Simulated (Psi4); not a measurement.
# BLYP/cc-pVTZ run of SiS (SMILES [Si-]#[S+])

What is the energy change on altering one bond length of SiS at BLYP/cc-pVTZ? 

Program for the calculation: Psi4 1.11.

**Experimental background.**

NIST CCCBDB quotes, for the gas: dipole moment 1.73 D.

The results are compared with them further down.

### 1 The structure to begin with

The species is SiS (2 atoms), meant as a singlet with charge 0. As SMILES, `[Si-]#[S+]`. The bond length is the measured one.

Bond lengths: Si1–S2 1.929 Å.

### 2 Energy and gradient at BLYP/cc-pVTZ

The input, ssi.py:

```python
import psi4

psi4.set_memory(1600000000)
psi4.set_num_threads(1)
psi4.set_output_file('ssi.out', False)

mol = psi4.geometry("""
Si     0.00000000     0.00000000     0.00000000
S      0.00000000     0.00000000     3.64588830
units au
symmetry c1
""")

options = {'puream': True, 'e_convergence': 1e-09, 'd_convergence': 1e-08, 'scf_type': 'pk', 'dft_radial_points': 99, 'dft_spherical_points': 590}
psi4.set_options(options)

E, wfn = psi4.gradient("blyp/cc-pVTZ", return_wfn=True)
psi4.oeprop(wfn, "LOWDIN_CHARGES", "WIBERG_LOWDIN_INDICES", "DIPOLE")
print('gradient / Eh bohr^-1')
print(E.np.round(6))
print(f'energy = {wfn.energy():.10f} Eh')
```

The run is started by

```bash
$ python ssi.py
```

ssi.out:

```text
[...]
  Running in c1 symmetry.
[...]
  Nuclear repulsion =   61.439073709416711
[...]
  Multiplicity = 1
[...]
  Nalpha       = 15
  Nbeta        = 15
[...]
    Number of basis functions: 68
[...]
   @RKS iter   1:  -687.58317639776283   -1.42770e-01   7.94046e-03 DIIS/ADIIS
[...]
   @RKS iter  11:  -687.73043743336393   -1.90994e-11   3.87481e-09 DIIS
[...]
    Orbital Energies [Eh]
    ---------------------
    Doubly Occupied:
       1A    -88.135443     2A    -65.531159     3A     -7.668994
       4A     -5.696226     5A     -5.696226     6A     -5.694780
       7A     -5.091762     8A     -3.512919     9A     -3.512919
      10A     -3.506015    11A     -0.642127    12A     -0.390757
      13A     -0.255651    14A     -0.255651    15A     -0.247618
[...]
  @RKS Final Energy:  -687.73043743336393
   => Energetics <=
    Nuclear Repulsion Energy =             61.4390737094167108
    One-Electron Energy =               -1073.5042601890481819
    Two-Electron Energy =                 370.8581111079055859
    DFT Exchange-Correlation Energy =     -46.5233620616379895
    Empirical Dispersion Energy =           0.0000000000000000
    VV10 Nonlocal Energy =                  0.0000000000000000
    Total Energy =                       -687.7304374333639316
[...]
  -Total Gradient:
     Atom            X                  Y                   Z
    ------   -----------------  -----------------  -----------------
       1       -0.000000000000    -0.000000000000     0.021063995804
       2       -0.000000000000     0.000000000000    -0.021064074576
[...]
 Multipole Moments:
 ------------------------------------------------------------------------------------
     Multipole            Electronic (a.u.)      Nuclear  (a.u.)        Total (a.u.)
 ------------------------------------------------------------------------------------
 L = 1.  Multiply by 2.5417464519 to convert [e a0] to [Debye]
 Dipole X            :          0.0000000            0.0000000            0.0000000
 Dipole Y            :          0.0000000            0.0000000            0.0000000
 Dipole Z            :         -0.6152466            0.0013275           -0.6139191
 Magnitude           :                                                    0.6139191
[...]
```

The script printed:

```text
gradient / Eh bohr^-1
[[-0.       -0.        0.021064]
 [-0.        0.       -0.021064]]
energy = -687.7304374334 Eh
```

It took 31 s on 1 thread of Intel Xeon Platinum 8259CL at 2.50GHz (Skylake/Cascade Lake), shared host; peak memory 0.65 GiB.

### 3 The distorted shape: the energy at BLYP/cc-pVTZ

The input, input.dat:

```
memory 1.6 GB

molecule {
  Si
  S 1 3.4728
  symmetry c1
  no_reorient
  no_com
}

set globals {
  basis cc-pVTZ
  puream true
  e_convergence 1e-09
  d_convergence 1e-08
  scf_type pk
  dft_radial_points 99
  dft_spherical_points 590
}

e, wfn = energy('blyp', return_wfn=True)
oeprop(wfn, 'LOWDIN_CHARGES', 'DIPOLE', 'MULLIKEN_CHARGES', title='BLYP')
```

The run is started by

```bash
$ psi4 input.dat output.dat -n 1
```

output.dat:

```text
[...]
  Running in c1 symmetry.
[...]
  Nuclear repulsion =   34.132600550011517
[...]
  Multiplicity = 1
[...]
  Nalpha       = 15
  Nbeta        = 15
[...]
    Number of basis functions: 68
[...]
   @RKS iter   1:  -686.78003335407971    1.80712e-01   1.18668e-02 DIIS/ADIIS
[...]
   @RKS iter  44:  -687.53524452467582   -2.72848e-11   3.11922e-09 DIIS
[...]
    Orbital Energies [Eh]
    ---------------------
    Doubly Occupied:
       1A    -88.140389     2A    -65.614554     3A     -7.665373
       4A     -5.694845     5A     -5.692100     6A     -5.692100
       7A     -5.164480     8A     -3.584882     9A     -3.584882
      10A     -3.582782    11A     -0.560066    12A     -0.436179
      13A     -0.213774    14A     -0.195057    15A     -0.195057
[...]
  @RKS Final Energy:  -687.53524452467582
   => Energetics <=
    Nuclear Repulsion Energy =             34.1326005500115173
    One-Electron Energy =               -1018.2927482475945453
    Two-Electron Energy =                 342.9186500624052769
    DFT Exchange-Correlation Energy =     -46.2937468894980739
    Empirical Dispersion Energy =           0.0000000000000000
    VV10 Nonlocal Energy =                  0.0000000000000000
    Total Energy =                       -687.5352445246758180
[...]
 Multipole Moments:
 ------------------------------------------------------------------------------------
     Multipole            Electronic (a.u.)      Nuclear  (a.u.)        Total (a.u.)
 ------------------------------------------------------------------------------------
 L = 1.  Multiply by 2.5417464519 to convert [e a0] to [Debye]
 Dipole X            :         -0.0000000            0.0000000           -0.0000000
 Dipole Y            :          0.0000000            0.0000000            0.0000000
 Dipole Z            :         -1.9674205            0.0023895           -1.9650310
 Magnitude           :                                                    1.9650310
[...]
  Mulliken Charges: (a.u.)
   Center  Symbol    Alpha    Beta     Spin     Total
       1    SI     6.85004  6.85004  0.00000  0.29992
       2     S     8.14996  8.14996  0.00000 -0.29992
   Total alpha = 15.00000, Total beta = 15.00000, Total charge =  0.00000
  Lowdin Charges: (a.u.)
   Center  Symbol    Alpha    Beta     Spin     Total
       1    SI     6.85820  6.85820  0.00000  0.28360
       2     S     8.14180  8.14180  0.00000 -0.28360
  Total alpha = 15.00000, Total beta = 15.00000, Total charge =  0.00000
[...]
```

Run time: 16 s. Hardware: 1 thread of Intel Xeon Platinum 8259CL at 2.50GHz (Skylake/Cascade Lake), shared host; peak memory 0.64 GiB.

### 4 What came out

At BLYP/cc-pVTZ:

| quantity | value |
| --- | --- |
| first shape: total energy | -687.73044 Eh |
| first shape: dipole moment | 1.56 D |
| first shape: HOMO energy | -6.74 eV |
| first shape: LUMO energy | -2.91 eV |
| first shape: HOMO–LUMO gap | 3.83 eV |
| first shape: largest force on an atom | 1.083 eV/Å |
| distorted shape: total energy | -687.53524 Eh |
| distorted shape: dipole moment | 4.99 D |
| distorted shape: HOMO energy | -5.31 eV |
| distorted shape: LUMO energy | -4.88 eV |
| distorted shape: HOMO–LUMO gap | 0.43 eV |
| energy change with the Si1–S2 bond stretched from 1.929 to 3.473 Å | 5.311 eV |

In words: One bond (distorted shape) is far stretched, which a spin-restricted single reference describes badly; a broken-symmetry solution may lie lower. With the Si1–S2 bond stretched from 1.929 to 3.473 Å the energy rises by 5.31 eV (512 kJ/mol). The first shape isn't relaxed at this level, so the change isn't measured from a minimum. A restricted reference can't describe the breaking bond well at this length. The largest force (first shape) is 1.08 eV/Å: the shape isn't a stationary point for this species at this level. The measured dipole moment is 1.73 D (NIST CCCBDB); the computed value is 0.17 D (10 %) too low.
